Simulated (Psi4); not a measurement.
# CCSD/def2-TZVPP run of H2O2 (hydrogen peroxide)

What is the vertical ionisation energy of H2O2 (hydrogen peroxide) at CCSD/def2-TZVPP? 

Program for the calculation: Psi4 1.11.

**What is known from experiment.**

Hydrogen peroxide is a twisted chain in which a single O–O bond joins two hydroxyl groups turned out of a common plane. In the gas the O–O bond is 1.4518 ± 0.0006 Å long and the O–H bond 0.962 ± 0.001 Å, with an H–O–O angle of 100.0 ± 0.1° and a dihedral angle of 113.7 ± 0.2° [2]. These are equilibrium parameters, fitted to the rotational constants of HOOH, HOOD and DOOD after coupled-cluster corrections for vibration [2]. They can be compared directly with a computed minimum, though they are not wholly independent of theory.

The measured rotational constants describe the vibrating molecule. For the ground state of HOOH, A, B and C are 301730.35, 26168.41 and 25158.11 MHz, and for DOOD 165084.51, 23328.73 and 22018.50 MHz, all quoted from earlier work [2]. Vibrational averaging places them below the constants of the static equilibrium structure, so a calculation at the minimum should give larger ones.

The two hydroxyl groups can also tunnel through the trans barrier between mirror-image forms, which splits the ground state. In HOOD, studied by submillimetre and far-infrared spectroscopy in a flowing gas of mixed isotopologues at room temperature, the splitting is 173461.54 ± 0.02 MHz [2], or roughly 6 cm⁻¹. The fit includes interaction between the two sublevels and gives each its own constants: A, B and C are 212836.71, 24848.38 and 23397.99 MHz in the lower, and 212665.34, 24812.97 and 23447.92 MHz in the upper, with fit uncertainties below 0.1 MHz [2]. A static calculation has no such splitting; it appears only when the torsional motion is solved on the potential. It also depends strongly on isotope, and in HOOH is roughly twice as large.

The infrared bands belong to H₂O₂ in ices and are doubtful as frequencies of the free molecule. After electron-irradiated water ice had been warmed to 170 K and most of the water had sublimed, the residue showed the asymmetric bend at 1389 cm⁻¹, the symmetric bend at 1454 cm⁻¹ and their combination at 2848 cm⁻¹ [3]. In the crystalline water ice at 12 K the combination band lay at 2851 ± 2 cm⁻¹ and was about 45 cm⁻¹ wide [3]. Hydrogen bonding stiffens the bends, the asymmetric one most, and so puts them well above their gas-phase positions. H₂¹⁸O₂, formed at 10 K in an ice grown from acetylene, ¹⁸O₂ and hydrogen atoms, absorbed at 832 and 1384 cm⁻¹ in reflection–absorption spectra [1]; the lower band is probably the O–O stretch.

Sources

[1] "Formation of complex molecules in translucent clouds: Acetaldehyde, vinyl alcohol, ketene, and ethanol via nonenergetic processing of C2H2 ice" (2020, arXiv:2002.06971)
[2] "Accidental Interaction in the Torsional Spectrum of Singly Deuterated Hydrogen Peroxide HOOD" (2021, arXiv:2105.09186)
[3] "Formation of Hydrogen, Oxygen, and Hydrogen Peroxide in Electron Irradiated Crystalline Water Ice" (2005, arXiv:astro-ph/0511548)

The runs below aren't set against these values.

## Step 1: The structure to begin with

H2O2: 4 atoms, total charge 0, spin state singlet. SMILES: `OO`. The shape is that of a PBE0-D4/def2-TZVP optimisation.

Bond lengths: O1–O2 1.426 Å, O1–H3 0.965 Å, O2–H4 0.965 Å. Angles: O1–O2–H4 101.1°, O2–O1–H3 101.1°.

## Step 2: A single-point energy at CCSD/def2-TZVPP

File h2o2.in:

```
memory 1.6 GB

molecule {
  O     -0.486800    -0.581100     0.030600
  O      0.048300     0.728400     0.206900
  H      0.186400    -1.117000     0.467400
  H      0.252100     0.969800    -0.704900
  symmetry c1
}

set {
  puream true
  e_convergence 1e-09
  d_convergence 1e-08
  scf_type pk
  num_frozen_docc 2
}

e_tot, wfn = energy("ccsd/def2-TZVPP", return_wfn=True)
```

Command:

```bash
$ psi4 -i h2o2.in -o h2o2.out -n 1
```

h2o2.out:

```text
[...]
  Running in c1 symmetry.
[...]
  Nuclear repulsion =   37.283118773714371
[...]
  Multiplicity = 1
[...]
  Nalpha       = 9
  Nbeta        = 9
[...]
    Number of basis functions: 90
[...]
   @RHF iter   1:  -150.79703838582986   -7.46446e-01   3.73051e-03 ADIIS/DIIS
[...]
   @RHF iter  11:  -150.84575050309184   -5.25802e-12   9.34016e-09 DIIS
[...]
    Orbital Energies [Eh]
    ---------------------
    Doubly Occupied:
       1A    -20.626337     2A    -20.626032     3A     -1.484545
       4A     -1.208269     5A     -0.719100     6A     -0.712539
       7A     -0.615264     8A     -0.514940     9A     -0.481518
[...]
  @RHF Final Energy:  -150.84575050309184
   => Energetics <=
    Nuclear Repulsion Energy =             37.2831187737143708
    One-Electron Energy =                -282.2806527842699325
    Two-Electron Energy =                  94.1517835074637475
    Total Energy =                       -150.8457505030918355
[...]
 Multipole Moments:
 ------------------------------------------------------------------------------------
     Multipole            Electronic (a.u.)      Nuclear  (a.u.)        Total (a.u.)
 ------------------------------------------------------------------------------------
 L = 1.  Multiply by 2.5417464519 to convert [e a0] to [Debye]
 Dipole X            :         -0.1420299            0.7731780            0.6311481
 Dipole Y            :          0.0477148           -0.2596362           -0.2119214
 Dipole Z            :          0.0769403           -0.4187680           -0.3418277
 Magnitude           :                                                    0.7484015
[...]
      * MP2 total energy                      = -151.338691254139150
[...]
      * CCSD total energy                     = -151.346893031593680
[...]
```

It took 45 s on 1 thread of AMD EPYC 7R43 (Zen 3), shared host; peak memory 0.84 GiB.

## Step 3: The doublet cation, same level

File h2o2.py:

```python
import psi4

psi4.set_memory(1600000000)
psi4.set_num_threads(1)
psi4.set_output_file('run.log', False)

mol = psi4.geometry("""
1 2
O
O 1 1.425554
H 1 0.964977 2 101.08665
H 2 0.964981 1 101.08205 3 113.39133
symmetry c1
no_reorient
no_com
""")

options = {'reference': 'uhf', 'puream': True, 'e_convergence': 1e-09, 'd_convergence': 1e-08, 'scf_type': 'pk', 'num_frozen_docc': 2, 'maxiter': 100}
psi4.set_options(options)

e, wfn = psi4.energy("ccsd/def2-TZVPP", molecule=mol, return_wfn=True)
print('E =', round(e, 9))
```

Command:

```bash
$ python h2o2.py
```

run.log:

```text
[...]
  Running in c1 symmetry.
[...]
  Nuclear repulsion =   37.283116946774129
[...]
  Multiplicity = 2
[...]
  Nalpha       = 9
  Nbeta        = 8
[...]
    Number of basis functions: 90
[...]
   @UHF iter   1:  -150.36749016846503   -3.16898e-01   4.03151e-03 DIIS/ADIIS
[...]
   @UHF iter  22:  -150.43510901467633    3.42766e-11   9.56720e-09 DIIS
[...]
   @S^2 Observed:                7.732544181E-01
[...]
    Orbital Energies [Eh]
    ---------------------
    Alpha Occupied:
       1A    -21.094200     2A    -21.093874     3A     -1.929855
       4A     -1.653126     5A     -1.161748     6A     -1.128451
       7A     -1.056031     8A     -0.970704     9A     -0.943234
    Alpha Virtual:
      10A     -0.151590    11A     -0.119563    12A     -0.059185
      13A      0.232794    14A      0.239907    15A      0.247317
      16A      0.269187    17A      0.300865    18A      0.320808
      19A      0.375443    20A      0.398211    21A      0.451013
      22A      0.517679    23A      0.548751    24A      0.597628
      25A      0.667750    26A      0.762116    27A      1.088260
[...]
  @UHF Final Energy:  -150.43510901467633
   => Energetics <=
    Nuclear Repulsion Energy =             37.2831169467741290
    One-Electron Energy =                -274.9192222786290358
    Two-Electron Energy =                  87.2009963171785785
    Total Energy =                       -150.4351090146763283
  UHF NO Occupations:
  HONO-2 :    7  A 1.9989545
  HONO-1 :    8  A 1.9903389
[...]
 Multipole Moments:
 ------------------------------------------------------------------------------------
     Multipole            Electronic (a.u.)      Nuclear  (a.u.)        Total (a.u.)
 ------------------------------------------------------------------------------------
 L = 1.  Multiply by 2.5417464519 to convert [e a0] to [Debye]
 Dipole X            :          0.0950011           -0.7662648           -0.6712637
 Dipole Y            :         -0.0624068            0.5034083            0.4410015
 Dipole Z            :          0.0000496           -0.0000663           -0.0000168
 Magnitude           :                                                    0.8031670
[...]
      * MP2 total energy                      = -150.920439137081246
[...]
      * CCSD total energy                     = -150.922747436134586
```

Standard output:

```text
E = -150.922747436
```

Wall time 2 min (1 thread of AMD EPYC 7R43 (Zen 3), shared host); peak memory 0.89 GiB.

## Step 4: Summary of results

Level: CCSD/def2-TZVPP, 2 core orbitals frozen.

| quantity | value |
| --- | --- |
| singlet H2O2: total energy | -151.34689 Eh |
| singlet H2O2: HOMO energy (Hartree–Fock orbitals) | -13.10 eV |
| singlet H2O2: LUMO energy (Hartree–Fock orbitals) | 3.62 eV |
| singlet H2O2: HOMO–LUMO gap (Hartree–Fock orbitals) | 16.72 eV |
| singlet H2O2: correlation energy (2 core orbitals frozen) | -501.1 mEh |
| singlet H2O2: T1 diagnostic | 0.011 |
| doublet cation: total energy | -150.92275 Eh |
| doublet cation: HOMO energy (Hartree–Fock orbitals) (highest over α and β) | -21.99 eV |
| doublet cation: LUMO energy (Hartree–Fock orbitals) (lowest over α and β) | -9.51 eV |
| doublet cation: correlation energy (2 core orbitals frozen) | -487.6 mEh |
| doublet cation: ⟨S²⟩ of the reference determinant | 0.773 |
| doublet cation: T1 diagnostic | 0.024 |
| vertical ionisation energy (to the doublet cation) | 11.542 eV |

The vertical ionisation energy comes to 11.54 eV (266 kcal/mol).
